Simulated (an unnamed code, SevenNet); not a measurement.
# Cubic ReO3, equilibrium lattice constant a

Reference value: 3.750 Å (measured, 12 K, zero-point motion not removed; as tabulated in Božin et al. (2012), arXiv:1206.7116).

| level (code) | value (Å) |
|---|---|
| SevenNet-l3i5 | 3.793 |
| LDA (unnamed code) | ___ |
| PBE (unnamed code) | ___ |
| PBEsol+SOC (unnamed code) | 3.747 |
| r²SCAN (unnamed code) | 3.746 |
| r²SCAN+SOC (unnamed code) | 3.746 |
| B3LYP (VWN-RPA form) (unnamed code) | 3.758 |
| r²SCANh (unnamed code) | 3.732 |
| Hartree–Fock (unnamed code) | 3.687 |

**Question.** Some entries are withheld; supply them.

**Answer.** 
- LDA (unnamed code), value (Å): 3.723
- PBE (unnamed code), value (Å): 3.775

Differences against the reference: SevenNet-l3i5 +1.15 %, LDA -0.72 %, PBE +0.67 %, PBEsol+SOC -0.08 %, r²SCAN -0.11 %, r²SCAN+SOC -0.11 %, B3LYP (VWN-RPA form) +0.21 %, r²SCANh -0.48 %, Hartree–Fock -1.68 %.

Once the reference is moved by up to 0.33 % (a margin picked here for doubts on the reference and the settings, and for temperature and zero-point motion) and values within 0.10 % count as equal, the nearest can be PBEsol+SOC (-0.08 %), r²SCAN (-0.11 %), r²SCAN+SOC (-0.11 %), B3LYP (VWN-RPA form) (+0.21 %) or r²SCANh (-0.48 %). By the same margin the farthest can be Hartree–Fock (-1.68 %) or SevenNet-l3i5 (+1.15 %).

The reference isn't brought to a static lattice, while the calculations are for one, so the differences are not the levels' errors alone. A static lattice is as a rule a little smaller than the measured one. The crystal itself was run without spin with LDA, PBE, r²SCAN, B3LYP (VWN-RPA form), r²SCANh, Hartree–Fock; a magnetic state was not tried in these runs. Density-functional levels without +SOC have no spin–orbit coupling. B3LYP (VWN-RPA form), r²SCANh, Hartree–Fock: the run has no spin polarisation, so it can have missed a magnetic state. Cutoffs and k meshes differ between the levels. The unnamed code's density-functional and Hartree–Fock values are scalar-relativistic unless marked +SOC, with PAW data made under PBE.

Machine-learned potentials (SevenNet-l3i5) are trained on DFT data: a solid inside that data is no test of them.

Differences are worked out from the printed values.
